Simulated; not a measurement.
fcc Ni, treated with PBE (plane waves, PAW).

Settings: plane-wave cutoff 500 eV, 3×3×3 k mesh, Fermi–Dirac smearing 0.1 eV, cell of 256 sites, scalar-relativistic PAW data made under PBE.

Problem. Predict the vacancy formation energy and vacancy formation energy before relaxation.

Solution. 
- vacancy formation energy = 1.47 eV
- vacancy formation energy before relaxation = 1.54 eV

Measured, for comparison: vacancy formation energy 1.79 eV (not corrected to a static lattice, monovacancy; as tabulated in Nandi et al. (2010), arXiv:0904.3859). Computed (rounded) less measured: vacancy formation energy -0.32 eV.

Note: energies are extrapolated to zero smearing, and mesh and cell size move such values by some hundredths of an eV or more.

Computed values are for the static lattice.

The program is an electronic-structure code.
